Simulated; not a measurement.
According to DFT-LDA with PAW potentials, CdSe in the zinc blende structure (F-43m) relaxes to a = 6.007 Å. Se has 4 nearest neighbours from 2.60 Å (tetrahedral); Cd has 4 nearest neighbours from 2.60 Å (tetrahedral). Its formation energy from the elements is -0.54 eV/atom, with no fitted shifts.

It is gapped at this level: 0.40 eV (direct). The valence maximum lies at Γ and the conduction minimum at Γ. The electron mass is 0.040 mₑ (isotropic).

The bulk modulus is 57.9 GPa. The relaxed-ion elastic constants in GPa are C11 = 70.4, C12 = 51.8, C44 = 24.1. The elastic constants imply a Debye temperature near 187 K. Perturbation theory gives ε∞ = 8.64. Letting the ions move raises it to ε0 = 11.8. Born charges are Se -2.21, Cd +2.21 e. The phonon dispersion is stable (no imaginary branch). Without the LO–TO term the highest mode at Γ lies at 175 cm⁻¹.

Measured, for comparison: gap (eV) 1.77 [0 K or low temperature; as given in arXiv:1206.3780] against 0.40 (no spin–orbit coupling); a (Å) 6.077 [room temperature; as given in arXiv:1206.3780] against 6.007. The calculation is for a static lattice.

The cell was relaxed with LDA under the symmetry of its start. The references are the lowest solids computed at this level, not always the standard phases. Spin–orbit coupling is left out wherever it is not named.

Potentials: the later of the program's two PAW sets.
